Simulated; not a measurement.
Ladder of methods for the band gap of chalcopyrite CdSiAs₂ (cell taken from a computed entry)

Reference value: 1.55 eV (measured, temperature not stated, no zero-point or thermal correction, direct, our sources range from 1.55 to 1.60; as tabulated in Rashkeev et al. (1999), arXiv:cond-mat/9809378).

| level (code) | value (eV) |
|---|---|
| PBE+SOC | 0.63 (direct) |
| PBEsol+SOC | [?] |
| r²SCAN+SOC | 1.11 |
| HSE06+SOC | 1.44 |

**Question.** Fill in the missing entries.

**Answer.** 
- PBEsol+SOC, value (eV): 0.56 (direct)

Differences against the reference: PBE+SOC -0.92 eV, PBEsol+SOC -0.99 eV, r²SCAN+SOC -0.44 eV, HSE06+SOC -0.11 eV.

Of the ranked levels HSE06+SOC (-0.11 eV) comes nearest. Farthest off among them: PBEsol+SOC (-0.99 eV).

Density-functional gaps are differences of (generalised) Kohn–Sham levels of a static lattice; semilocal ones lie below quasiparticle gaps as a rule. Measured gaps hold zero-point and thermal shifts unless a correction is named.  Values are at the PBEsol cell. Cutoffs and k meshes differ between the levels. The program's density-functional and Hartree–Fock values are scalar-relativistic unless marked +SOC, with PAW data made under PBE.

Differences are worked out from the printed values.
